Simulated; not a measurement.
In DFT-PBE with PAW potentials, Li2O in the anti-fluorite structure (Fm-3m) relaxes to a = 4.626 Å. O has 8 nearest neighbours from 2.00 Å (cubic); Li has 4 nearest neighbours from 2.00 Å (tetrahedral). Its formation energy from the elements is -1.83 eV/atom, with no fitted shifts.

The Kohn–Sham gap is 4.98 eV (indirect). The valence maximum lies at Γ and the conduction minimum at X (3 equivalent valleys). Electrons at the band edge weigh 0.44, 0.44, 0.85 mₑ (principal values).

An equation-of-state fit gives a bulk modulus of 79.4 GPa.

Measured, for comparison: gap (eV) 8.00 [temperature not stated; as given in arXiv:1807.05623] against 4.98; a (Å) 4.573 [0 K or low temperature; as given in Alok Shukla, Michael Dolg, Peter Fulde et al., The Journal of Chemical Physics (1998), arXiv:cond-mat/9803380] against 4.626; B₀ (GPa) 89.0 [0 K or low temperature; as given in Alok Shukla, Michael Dolg, Peter Fulde et al., The Journal of Chemical Physics (1998), arXiv:cond-mat/9803380] against 79.4. The calculation is for a static lattice.

Symmetry was held in the PBE relaxation. The volume moved by -18 % from the start of the relaxation. The volume fell by over 15 % from the filed cell, which may lack light atoms or belong to other conditions. The references are the lowest solids computed at this level, not always the standard phases (solids in place of the gases).

Potentials: the later of the program's two PAW sets.
